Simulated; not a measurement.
# AlH₄ (doublet): wave-function methods side by side at distance Al1–H4 along a hydrogen transfer = 1.475 Å, cc-pVDZ

How much of the correlation energy of AlH₄ (doublet) does each wave-function method recover here?

Method: cc-pVDZ, core rule «outside noble gas», up to 5 orbitals frozen; program: unnamed code, Gaussian basis.

To be run: UHF; CCSD(T) on ROHF; CCSD(T) on UHF; BCCD(T) on ROHF; CISD; CCSDT(Q) on ROHF; CCSDT(Q) on UHF; CCSDTQ on ROHF; CCSDTQ on UHF; CASSCF and MRCISD+Q, 3 electrons in 3 orbitals; CASSCF and NEVPT2, 3 electrons in 3 orbitals; Full CI.

8 further runs of the same task are left out: 8 for a known fault of the program.

## Step 1: The geometry

The geometry derives from fragments relaxed apart (PBE0/def2-TZVP) and kept rigid, so it is no stationary point. A hydrogen atom is moved between rigid fragments.

5 atoms, charge 0, spin multiplicity 2.

Atoms are counted from 1 here; the program's logs count them from 0.

Bond lengths: Al1–H2 1.586 Å, Al1–H3 1.586 Å, Al1–H4 1.475 Å. Angles: H2–Al1–H3 120.0°, H2–Al1–H4 120.0°, H3–Al1–H4 120.0°.

In the tables R marks a restricted open-shell determinant and U an unrestricted one; 'pair' is the active space of 3 electrons in 3 orbitals; energies count from the table's Hartree-Fock row.

## Step 2: UHF

in.yaml reads:

```yaml
crystal:
  periodic: [false, false, false]
  atoms:
    - {symbol: Al, position_ang: [-0.093801, 0.000000, 0.000000]}
    - {symbol: H, position_ang: [-0.886724, 1.373384, 0.000000]}
    - {symbol: H, position_ang: [-0.886724, -1.373384, 0.000000]}
    - {symbol: H, position_ang: [1.381199, 0.000000, 0.000000]}
    - {symbol: H, position_ang: [2.903199, 0.000000, 0.000000]}
basis:
  gaussian: {orbitals: cc-pVDZ}
magnetization: {spin_polarized: true, initial_magnetization: 1}
hamiltonian: {xc: hf}
output: {orbitals: {seedname: orbitals}}
```

On the command line:

```console
$ dft run in.yaml --threads 1 --pin off --events-out ev --progress --plain --max-ram 2816MiB --backend cpu
```

Output:

```text
Functional definition: HF
  name "HF"
  cite "Fock, Z. Phys. 61, 126 (1930) doi:10.1007/BF01340294"
  parent pbe
  exchange = exact_x
  correlation = 0
353 factors; integrals over basis functions are off by at most 1.1e-3 eV
mean field evaluation 1: about -6641.5045 eV, gradient 7.8e0 eV
mean field evaluation 2: about -6641.5223 eV, gradient 7.8e0 eV
mean field evaluation 4: about -6642.6597 eV, gradient 1.1e0 eV
mean field evaluation 8: about -6642.6915 eV, gradient 3.0e-4 eV
mean field -6642.69151627 eV, -244.1144106448 hartree, gradient 9.0e-6 eV, S^2 0.754069; 0 other end points of the search recorded, 0 dependent functions left out
reference -6642.69151627 eV, -244.1144106448 hartree; 9, 8 occupied and 29, 30 virtual orbitals, 353 factors
Total energy: -6642.69151627 eV, -244.1144106448 hartree
```

It took 0.34 s on 1 thread of AMD EPYC 7R13, shared host.

From the report: ⟨S²⟩ of the determinant 0.754 (pure doublet: 0.75).

## Step 3: CCSD(T) on ROHF

Edit in.yaml of step 2 so:

```diff
@@ -10,4 +10,3 @@
   gaussian: {orbitals: cc-pVDZ}
-magnetization: {spin_polarized: true, initial_magnetization: 1}
-hamiltonian: {xc: hf}
-output: {orbitals: {seedname: orbitals}}
+magnetization: {spin_polarized: false, initial_magnetization: 1}
+correlation: {method: ccsd_t, electrons: outside_noble_gas}
```

The command is unchanged.

Output:

```text
Functional definition: HF
  name "HF"
  cite "Fock, Z. Phys. 61, 126 (1930) doi:10.1007/BF01340294"
  parent pbe
  exchange = exact_x
  correlation = 0
353 factors; integrals over basis functions are off by at most 1.1e-3 eV
mean field evaluation 1: about -6641.4648 eV, gradient 9.2e0 eV
mean field evaluation 2: about -6641.4828 eV, gradient 9.2e0 eV
mean field evaluation 4: about -6642.6469 eV, gradient 8.5e-1 eV
mean field evaluation 8: about -6642.6584 eV, gradient 2.2e-1 eV
mean field evaluation 16: about -6642.6472 eV, gradient 8.6e-1 eV
mean field -6642.65881630 eV, -244.1132089431 hartree, gradient 1.4e-6 eV, S^2 0.750000; 0 other end points of the search recorded, 0 dependent functions left out
5 core orbitals not correlated: weight in the atoms' cores, before any rotation towards them, 1.000 or more for the frozen orbitals, at most 0.000 for the correlated occupied ones
reference -6642.65881630 eV, -244.1132089431 hartree; 4, 3 occupied and 29, 30 virtual orbitals, 353 factors
second order -2.18550158 eV of doubles, -0.01978117 eV of singles
cycle   1  -2.70129858 eV  change   -5.0e-1 eV  update   5.2e-2
cycle   2  -2.89428382 eV  change   -1.9e-1 eV  update   2.0e-2
cycle   3  -2.89952491 eV  change   -5.2e-3 eV  update   6.2e-3
cycle   4  -2.90051372 eV  change   -9.9e-4 eV  update   2.2e-3
cycle   5  -2.90054774 eV  change   -3.4e-5 eV  update   9.6e-4
cycle   6  -2.90061144 eV  change   -6.4e-5 eV  update   3.5e-4
cycle   7  -2.90079376 eV  change   -1.8e-4 eV  update   1.1e-4
cycle   8  -2.90079677 eV  change   -3.0e-6 eV  update   5.3e-5
cycle   9  -2.90076917 eV  change    2.8e-5 eV  update   2.3e-5
cycle  10  -2.90077738 eV  change   -8.2e-6 eV  update   7.4e-6
perturbative correction -0.03410062 eV, -0.0012531745 hartree
Total energy: -6645.59369430 eV, -244.2210637202 hartree
```

It took 0.58 s on 1 thread of AMD EPYC 7R13, shared host.

From the report: correlation -2.9349 eV; T1 0.017; largest double amplitude 0.04.

## Step 4: CCSD(T) on UHF

Edit in.yaml of step 3 so:

```diff
@@ -10,3 +10,3 @@
   gaussian: {orbitals: cc-pVDZ}
-magnetization: {spin_polarized: false, initial_magnetization: 1}
+magnetization: {spin_polarized: true, initial_magnetization: 1}
 correlation: {method: ccsd_t, electrons: outside_noble_gas}
```

Launched as before.

Output:

```text
Functional definition: HF
  name "HF"
  cite "Fock, Z. Phys. 61, 126 (1930) doi:10.1007/BF01340294"
  parent pbe
  exchange = exact_x
  correlation = 0
353 factors; integrals over basis functions are off by at most 1.1e-3 eV
mean field evaluation 1: about -6641.5045 eV, gradient 7.8e0 eV
mean field evaluation 2: about -6641.5223 eV, gradient 7.8e0 eV
mean field evaluation 4: about -6642.6597 eV, gradient 1.1e0 eV
mean field evaluation 8: about -6642.6915 eV, gradient 3.0e-4 eV
mean field evaluation 16: about -6642.6876 eV, gradient 3.8e-1 eV
mean field -6642.69151627 eV, -244.1144106448 hartree, gradient 4.1e-6 eV, S^2 0.754069; 0 other end points of the search recorded, 0 dependent functions left out
5 core orbitals not correlated: weight in the atoms' cores, before any rotation towards them, 1.000 or more for the frozen orbitals, at most 0.000 for the correlated occupied ones
reference -6642.69151627 eV, -244.1144106448 hartree; 4, 3 occupied and 29, 30 virtual orbitals, 353 factors
second order -2.17841584 eV of doubles, -0.00000000 eV of singles
cycle   1  -2.67147875 eV  change   -4.9e-1 eV  update   5.2e-2
cycle   2  -2.86224141 eV  change   -1.9e-1 eV  update   1.9e-2
cycle   3  -2.86702082 eV  change   -4.8e-3 eV  update   5.4e-3
cycle   4  -2.86804638 eV  change   -1.0e-3 eV  update   2.0e-3
cycle   5  -2.86814532 eV  change   -9.9e-5 eV  update   9.4e-4
cycle   6  -2.86823320 eV  change   -8.8e-5 eV  update   3.4e-4
cycle   7  -2.86841560 eV  change   -1.8e-4 eV  update   1.0e-4
cycle   8  -2.86839751 eV  change    1.8e-5 eV  update   4.3e-5
cycle   9  -2.86837744 eV  change    2.0e-5 eV  update   1.9e-5
cycle  10  -2.86838477 eV  change   -7.3e-6 eV  update   6.2e-6
perturbative correction -0.03382557 eV, -0.0012430668 hartree
Total energy: -6645.59372661 eV, -244.2210649076 hartree
```

Wall time 0.64 s (1 thread of AMD EPYC 7R13, shared host).

From the report: ⟨S²⟩ of the determinant 0.754 (pure doublet: 0.75); correlation -2.9022 eV; T1 0.011; largest double amplitude 0.03.

## Step 5: BCCD(T) on ROHF

Edit in.yaml of step 4 so:

```diff
@@ -10,3 +10,3 @@
   gaussian: {orbitals: cc-pVDZ}
-magnetization: {spin_polarized: true, initial_magnetization: 1}
-correlation: {method: ccsd_t, electrons: outside_noble_gas}
+magnetization: {spin_polarized: false, initial_magnetization: 1}
+correlation: {method: bccd_t, electrons: outside_noble_gas}
```

Launched as before.

Output:

```text
Functional definition: HF
  name "HF"
  cite "Fock, Z. Phys. 61, 126 (1930) doi:10.1007/BF01340294"
  parent pbe
  exchange = exact_x
  correlation = 0
353 factors; integrals over basis functions are off by at most 1.1e-3 eV
mean field evaluation 1: about -6641.4648 eV, gradient 9.2e0 eV
mean field evaluation 2: about -6641.4828 eV, gradient 9.2e0 eV
mean field evaluation 4: about -6642.6469 eV, gradient 8.5e-1 eV
mean field evaluation 8: about -6642.6584 eV, gradient 2.2e-1 eV
mean field evaluation 16: about -6642.6472 eV, gradient 8.6e-1 eV
mean field -6642.65881630 eV, -244.1132089431 hartree, gradient 1.4e-6 eV, S^2 0.750000; 0 other end points of the search recorded, 0 dependent functions left out
5 core orbitals not correlated: weight in the atoms' cores, before any rotation towards them, 1.000 or more for the frozen orbitals, at most 0.000 for the correlated occupied ones
reference -6642.65881630 eV, -244.1132089431 hartree; 4, 3 occupied and 29, 30 virtual orbitals, 353 factors
second order -2.18550158 eV of doubles, -0.01978117 eV of singles
cycle   1  -2.70864202 eV  change   -5.0e-1 eV  update   5.3e-2
cycle   2  -2.89829908 eV  change   -1.9e-1 eV  update   2.0e-2
cycle   3  -2.90041490 eV  change   -2.1e-3 eV  update   6.4e-3
cycle   4  -2.90042519 eV  change   -1.0e-5 eV  update   2.4e-3
cycle   5  -2.90003351 eV  change    3.9e-4 eV  update   1.0e-3
cycle   6  -2.90007176 eV  change   -3.8e-5 eV  update   3.4e-4
cycle   7  -2.90027414 eV  change   -2.0e-4 eV  update   1.1e-4
cycle   8  -2.90027723 eV  change   -3.1e-6 eV  update   5.4e-5
cycle   9  -2.90024943 eV  change    2.8e-5 eV  update   2.4e-5
cycle  10  -2.90025972 eV  change   -1.0e-5 eV  update   7.4e-6
cycle  11  -2.90026023 eV  change   -5.1e-7 eV  update   2.4e-6
perturbative correction -0.03491296 eV, -0.0012830275 hartree
Total energy: -6645.59398948 eV, -244.2210745681 hartree
```

It took 0.67 s on 1 thread of AMD EPYC 7R13, shared host.

From the report: correlation -2.9352 eV; largest double amplitude 0.03.

## Step 6: CISD

Edit in.yaml of step 5 so:

```diff
@@ -11,2 +11,2 @@
 magnetization: {spin_polarized: false, initial_magnetization: 1}
-correlation: {method: bccd_t, electrons: outside_noble_gas}
+correlation: {active_space: {ras: {orbitals: [3, 1, 29], electrons: 7, max_holes: 2, max_particles: 2}, fixed_orbitals: true}}
```

Same command.

Output:

```text
Functional definition: HF
  name "HF"
  cite "Fock, Z. Phys. 61, 126 (1930) doi:10.1007/BF01340294"
  parent pbe
  exchange = exact_x
  correlation = 0
353 factors; integrals over basis functions are off by at most 1.1e-3 eV
mean field evaluation 1: about -6641.4648 eV, gradient 9.2e0 eV
mean field evaluation 2: about -6641.4828 eV, gradient 9.2e0 eV
mean field evaluation 4: about -6642.6469 eV, gradient 8.5e-1 eV
mean field evaluation 8: about -6642.6584 eV, gradient 2.2e-1 eV
mean field -6642.65881630 eV, -244.1132089431 hartree, gradient 1.4e-6 eV, S^2 0.750000; 0 other end points of the search recorded, 0 dependent functions left out
reference -6642.65881630 eV, -244.1132089431 hartree; 9, 8 occupied and 29, 30 virtual orbitals, 353 factors
state -6645.45525438 eV, -244.2159761473 hartree
Total energy: -6645.45525438 eV, -244.2159761473 hartree
```

Run time: 0.61 s. Hardware: 1 thread of AMD EPYC 7R13, shared host.

From the report: 6,194 determinants.

## Step 7: CCSDT(Q) on ROHF

Edit in.yaml of step 6 so:

```diff
@@ -11,2 +11,2 @@
 magnetization: {spin_polarized: false, initial_magnetization: 1}
-correlation: {active_space: {ras: {orbitals: [3, 1, 29], electrons: 7, max_holes: 2, max_particles: 2}, fixed_orbitals: true}}
+correlation: {method: ccsdt_q, electrons: outside_noble_gas}
```

Launched as before.

Output:

```text
Functional definition: HF
  name "HF"
  cite "Fock, Z. Phys. 61, 126 (1930) doi:10.1007/BF01340294"
  parent pbe
  exchange = exact_x
  correlation = 0
682 factors; integrals over basis functions are off by at most 2.6e-7 eV
mean field evaluation 1: about -6641.4647 eV, gradient 9.2e0 eV
mean field evaluation 2: about -6641.4828 eV, gradient 9.2e0 eV
mean field evaluation 4: about -6642.6469 eV, gradient 8.5e-1 eV
mean field evaluation 8: about -6642.6585 eV, gradient 2.2e-1 eV
mean field evaluation 16: about -6642.6473 eV, gradient 8.6e-1 eV
mean field -6642.65886936 eV, -244.1132108932 hartree, gradient 1.4e-6 eV, S^2 0.750000; 0 other end points of the search recorded, 0 dependent functions left out
5 core orbitals not correlated: weight in the atoms' cores, before any rotation towards them, 1.000 or more for the frozen orbitals, at most 0.000 for the correlated occupied ones
reference -6642.65886936 eV, -244.1132108932 hartree; 4, 3 occupied and 29, 30 virtual orbitals, 682 factors
second order -2.18555043 eV of doubles, -0.01978123 eV of singles
cycle   1  -2.70130775 eV  change   -5.0e-1 eV  update   5.5e-2
cycle   2  -2.93057357 eV  change   -2.3e-1 eV  update   2.2e-2
cycle   3  -2.94310577 eV  change   -1.3e-2 eV  update   7.5e-3
cycle   4  -2.94722312 eV  change   -4.1e-3 eV  update   3.3e-3
cycle   5  -2.94626764 eV  change    9.6e-4 eV  update   1.3e-3
cycle   6  -2.94603525 eV  change    2.3e-4 eV  update   6.2e-4
cycle   7  -2.94645118 eV  change   -4.2e-4 eV  update   2.4e-4
cycle   8  -2.94651925 eV  change   -6.8e-5 eV  update   1.1e-4
cycle   9  -2.94646374 eV  change    5.6e-5 eV  update   5.0e-5
cycle  10  -2.94647179 eV  change   -8.1e-6 eV  update   2.1e-5
cycle  11  -2.94647317 eV  change   -1.4e-6 eV  update   9.1e-6
cycle  12  -2.94647462 eV  change   -1.5e-6 eV  update   3.2e-6
cycle  13  -2.94647431 eV  change    3.1e-7 eV  update   1.6e-6
cycle  14  -2.94647263 eV  change    1.7e-6 eV  update   7.6e-7
cycle  15  -2.94647223 eV  change    4.1e-7 eV  update   3.4e-7
perturbative correction -0.00074224 eV, -0.0000272766 hartree
Total energy: -6645.60608382 eV, -244.2215190269 hartree
```

Wall time 4.3 s (1 thread of AMD EPYC 7R13, shared host).

From the report: correlation -2.9472 eV; T1 0.017; largest double amplitude 0.04.

## Step 8: CCSDT(Q) on UHF

Edit in.yaml of step 7 so:

```diff
@@ -10,3 +10,3 @@
   gaussian: {orbitals: cc-pVDZ}
-magnetization: {spin_polarized: false, initial_magnetization: 1}
+magnetization: {spin_polarized: true, initial_magnetization: 1}
 correlation: {method: ccsdt_q, electrons: outside_noble_gas}
```

Same command.

Output:

```text
Functional definition: HF
  name "HF"
  cite "Fock, Z. Phys. 61, 126 (1930) doi:10.1007/BF01340294"
  parent pbe
  exchange = exact_x
  correlation = 0
682 factors; integrals over basis functions are off by at most 2.6e-7 eV
mean field evaluation 1: about -6641.5043 eV, gradient 7.8e0 eV
mean field evaluation 2: about -6641.5223 eV, gradient 7.8e0 eV
mean field evaluation 4: about -6642.6598 eV, gradient 1.1e0 eV
mean field evaluation 8: about -6642.6916 eV, gradient 3.0e-4 eV
mean field evaluation 16: about -6642.6876 eV, gradient 3.8e-1 eV
mean field -6642.69156945 eV, -244.1144125994 hartree, gradient 4.2e-6 eV, S^2 0.754069; 0 other end points of the search recorded, 0 dependent functions left out
5 core orbitals not correlated: weight in the atoms' cores, before any rotation towards them, 1.000 or more for the frozen orbitals, at most 0.000 for the correlated occupied ones
reference -6642.69156945 eV, -244.1144125994 hartree; 4, 3 occupied and 29, 30 virtual orbitals, 682 factors
second order -2.17846485 eV of doubles, -0.00000000 eV of singles
cycle   1  -2.67148821 eV  change   -4.9e-1 eV  update   5.4e-2
cycle   2  -2.89803510 eV  change   -2.3e-1 eV  update   2.2e-2
cycle   3  -2.91000702 eV  change   -1.2e-2 eV  update   6.8e-3
cycle   4  -2.91424791 eV  change   -4.2e-3 eV  update   3.1e-3
cycle   5  -2.91350406 eV  change    7.4e-4 eV  update   1.3e-3
cycle   6  -2.91340317 eV  change    1.0e-4 eV  update   6.0e-4
cycle   7  -2.91379700 eV  change   -3.9e-4 eV  update   2.3e-4
cycle   8  -2.91385776 eV  change   -6.1e-5 eV  update   1.1e-4
cycle   9  -2.91380297 eV  change    5.5e-5 eV  update   4.9e-5
cycle  10  -2.91380474 eV  change   -1.8e-6 eV  update   2.2e-5
cycle  11  -2.91380618 eV  change   -1.4e-6 eV  update   9.5e-6
cycle  12  -2.91380739 eV  change   -1.2e-6 eV  update   3.3e-6
cycle  13  -2.91380779 eV  change   -4.0e-7 eV  update   1.6e-6
cycle  14  -2.91380612 eV  change    1.7e-6 eV  update   7.5e-7
cycle  15  -2.91380563 eV  change    4.9e-7 eV  update   3.3e-7
perturbative correction -0.00074916 eV, -0.0000275311 hartree
Total energy: -6645.60612424 eV, -244.2215205123 hartree
```

Run time: 4.1 s. Hardware: 1 thread of AMD EPYC 7R13, shared host.

From the report: ⟨S²⟩ of the determinant 0.754 (pure doublet: 0.75); correlation -2.9146 eV; T1 0.011; largest double amplitude 0.04.

## Step 9: CCSDTQ on ROHF

Edit in.yaml of step 8 so:

```diff
@@ -10,3 +10,3 @@
   gaussian: {orbitals: cc-pVDZ}
-magnetization: {spin_polarized: true, initial_magnetization: 1}
-correlation: {method: ccsdt_q, electrons: outside_noble_gas}
+magnetization: {spin_polarized: false, initial_magnetization: 1}
+correlation: {method: ccsdtq, electrons: outside_noble_gas}
```

On the command line:

```console
$ dft run in.yaml --threads 2 --pin off --events-out ev --progress --plain --max-ram 16896MiB --backend cuda --devices 0, --max-vram 18GiB
```

Output:

```text
Functional definition: HF
  name "HF"
  cite "Fock, Z. Phys. 61, 126 (1930) doi:10.1007/BF01340294"
  parent pbe
  exchange = exact_x
  correlation = 0
682 factors; integrals over basis functions are off by at most 2.6e-7 eV
mean field evaluation 1: about -6641.4647 eV, gradient 9.2e0 eV
mean field evaluation 2: about -6641.4828 eV, gradient 9.2e0 eV
mean field evaluation 4: about -6642.6471 eV, gradient 8.5e-1 eV
mean field evaluation 8: about -6642.6585 eV, gradient 2.2e-1 eV
mean field evaluation 16: about -6642.6473 eV, gradient 8.6e-1 eV
mean field -6642.65886936 eV, -244.1132108932 hartree, gradient 1.4e-6 eV, S^2 0.750000; 0 other end points of the search recorded, 0 dependent functions left out
5 core orbitals not correlated: weight in the atoms' cores, before any rotation towards them, 1.000 or more for the frozen orbitals, at most 0.000 for the correlated occupied ones
reference -6642.65886936 eV, -244.1132108932 hartree; 4, 3 occupied and 29, 30 virtual orbitals, 682 factors
second order -2.18555043 eV of doubles, -0.01978123 eV of singles
cycle   1  -2.70130877 eV  change   -5.0e-1 eV  update   5.5e-2
cycle   2  -2.93136108 eV  change   -2.3e-1 eV  update   2.2e-2
cycle   3  -2.94263020 eV  change   -1.1e-2 eV  update   7.6e-3
cycle   4  -2.94811257 eV  change   -5.5e-3 eV  update   3.4e-3
cycle   5  -2.94743920 eV  change    6.7e-4 eV  update   1.3e-3
cycle   6  -2.94709259 eV  change    3.5e-4 eV  update   6.3e-4
cycle   7  -2.94745430 eV  change   -3.6e-4 eV  update   2.6e-4
cycle   8  -2.94754179 eV  change   -8.7e-5 eV  update   1.3e-4
cycle   9  -2.94749739 eV  change    4.4e-5 eV  update   5.7e-5
cycle  10  -2.94750320 eV  change   -5.8e-6 eV  update   2.6e-5
cycle  11  -2.94750337 eV  change   -1.8e-7 eV  update   1.1e-5
cycle  12  -2.94750529 eV  change   -1.9e-6 eV  update   4.0e-6
cycle  13  -2.94750511 eV  change    1.8e-7 eV  update   2.1e-6
cycle  14  -2.94750338 eV  change    1.7e-6 eV  update   1.1e-6
cycle  15  -2.94750304 eV  change    3.3e-7 eV  update   5.4e-7
Total energy: -6645.60637241 eV, -244.2215296322 hartree
```

It took 7.5 s on 1 × H100 (card shared with other runs) with 2 threads of AMD EPYC 7R13, shared host; peak host memory 0.84 GiB.

From the report: correlation -2.9475 eV; T1 0.017; largest double amplitude 0.04.

## Step 10: CCSDTQ on UHF

Edit in.yaml of step 9 so:

```diff
@@ -10,3 +10,3 @@
   gaussian: {orbitals: cc-pVDZ}
-magnetization: {spin_polarized: false, initial_magnetization: 1}
+magnetization: {spin_polarized: true, initial_magnetization: 1}
 correlation: {method: ccsdtq, electrons: outside_noble_gas}
```

Same command.

Output:

```text
Functional definition: HF
  name "HF"
  cite "Fock, Z. Phys. 61, 126 (1930) doi:10.1007/BF01340294"
  parent pbe
  exchange = exact_x
  correlation = 0
682 factors; integrals over basis functions are off by at most 2.6e-7 eV
mean field evaluation 1: about -6641.5043 eV, gradient 7.8e0 eV
mean field evaluation 2: about -6641.5223 eV, gradient 7.8e0 eV
mean field evaluation 4: about -6642.6599 eV, gradient 1.1e0 eV
mean field evaluation 8: about -6642.6916 eV, gradient 3.0e-4 eV
mean field evaluation 16: about -6642.6876 eV, gradient 3.8e-1 eV
mean field -6642.69156945 eV, -244.1144125994 hartree, gradient 4.2e-6 eV, S^2 0.754069; 0 other end points of the search recorded, 0 dependent functions left out
5 core orbitals not correlated: weight in the atoms' cores, before any rotation towards them, 1.000 or more for the frozen orbitals, at most 0.000 for the correlated occupied ones
reference -6642.69156945 eV, -244.1144125994 hartree; 4, 3 occupied and 29, 30 virtual orbitals, 682 factors
second order -2.17846485 eV of doubles, -0.00000000 eV of singles
cycle   1  -2.67148921 eV  change   -4.9e-1 eV  update   5.4e-2
cycle   2  -2.89881278 eV  change   -2.3e-1 eV  update   2.2e-2
cycle   3  -2.90957944 eV  change   -1.1e-2 eV  update   7.0e-3
cycle   4  -2.91508295 eV  change   -5.5e-3 eV  update   3.2e-3
cycle   5  -2.91466607 eV  change    4.2e-4 eV  update   1.3e-3
cycle   6  -2.91444950 eV  change    2.2e-4 eV  update   6.1e-4
cycle   7  -2.91478983 eV  change   -3.4e-4 eV  update   2.6e-4
cycle   8  -2.91486431 eV  change   -7.4e-5 eV  update   1.2e-4
cycle   9  -2.91482004 eV  change    4.4e-5 eV  update   5.6e-5
cycle  10  -2.91482056 eV  change   -5.2e-7 eV  update   2.6e-5
cycle  11  -2.91482082 eV  change   -2.6e-7 eV  update   1.1e-5
cycle  12  -2.91482277 eV  change   -2.0e-6 eV  update   4.0e-6
cycle  13  -2.91482312 eV  change   -3.5e-7 eV  update   2.0e-6
cycle  14  -2.91482144 eV  change    1.7e-6 eV  update   9.7e-7
cycle  15  -2.91482104 eV  change    4.0e-7 eV  update   4.6e-7
Total energy: -6645.60639050 eV, -244.2215302970 hartree
```

Wall time 7.5 s (1 × H100 (card shared with other runs) with 2 threads of AMD EPYC 7R13, shared host); peak host memory 0.84 GiB.

From the report: ⟨S²⟩ of the determinant 0.754 (pure doublet: 0.75); correlation -2.9148 eV; T1 0.011; largest double amplitude 0.04.

(Continued in part 2 of 2.)
